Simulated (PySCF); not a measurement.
# Isomers of C4H10S: computed energies against enthalpies of formation

**Measured values to compare with.**

From CRC Handbook of Chemistry and Physics, for the gas at 298.15 K: enthalpy of formation of `CCCCS` -88 kJ/mol; enthalpy of formation of `CCSCC` (diethyl sulfide) -83.5 kJ/mol.

The results are set against them at the end.

Differences of these values give the isomerisation enthalpies. Geometries: GFN2-xTB; runs in PySCF, gas phase, with a dispersion term only where the level names one. Total electronic energies (Eh):

```json
{"SMILES": "CCCCS", "PBE0/pcSseg-1": "-556.26281"}
{"SMILES": "CCSCC", "PBE0/pcSseg-1": "-556.26066"}
```

Geometry of `CCCCS` (Å):
```
atom  x, y, z in Å
C1    -2.0718    0.5779    0.4490
C2    -0.9233   -0.0343   -0.3437
C3     0.3709   -0.0506    0.4682
C4     1.5187   -0.6474   -0.3288
S5     3.0756   -0.6982    0.6267
H6    -2.2578    0.0052    1.3548
H7    -2.9825    0.5876   -0.1450
H8    -1.8363    1.6013    0.7335
H9    -0.7668    0.5398   -1.2604
H10   -1.1819   -1.0555   -0.6328
H11    0.6248    0.9714    0.7631
H12    0.2258   -0.6337    1.3804
H13    1.7074   -0.0862   -1.2447
H14    1.3178   -1.6869   -0.5873
H15    3.1751    0.6179    0.8026
```

Geometry of `CCSCC` (Å):
```
atom  x, y, z in Å
C1    -2.168   -0.207    0.105
C2    -1.183    0.813   -0.434
S3    -0.064    0.105   -1.694
C4     1.146   -0.765   -0.636
C5     2.200    0.169   -0.072
H6    -2.839    0.266    0.819
H7    -1.653   -1.023    0.608
H8    -2.757   -0.624   -0.709
H9    -0.567    1.238    0.358
H10   -1.704    1.619   -0.948
H11    1.598   -1.513   -1.286
H12    0.592   -1.271    0.153
H13    2.908   -0.392    0.535
H14    2.740    0.657   -0.879
H15    1.746    0.937    0.552
```

Zero-point and thermal terms are left out, so the computed numbers are electronic energies.

## Comparison

Relative to `CCCCS`, the lowest by measurement, in kJ/mol (measured: enthalpies at 298.15 K; computed: electronic energies):

```csv
SMILES,measured,PBE0/pcSseg-1
CCCCS,0.0,0.0
CCSCC,4.5,5.6
```

Measured values: -88 kJ/mol (298.15 K; CRC Handbook of Chemistry and Physics) for the first row; the others come from the same table. Unsigned miss: PBE0/pcSseg-1 1.1 kJ/mol. One conformer stands for `CCCCS` and `CCSCC`, not necessarily the lowest, while the measurement averages over conformers. Where a level misses, the cause wasn't examined.

Two timed runs behind this (PBE0/pcSseg-1 NMR shielding; inputs of 15 atoms) took 14 s of wall time each, on one thread (processor not recorded).
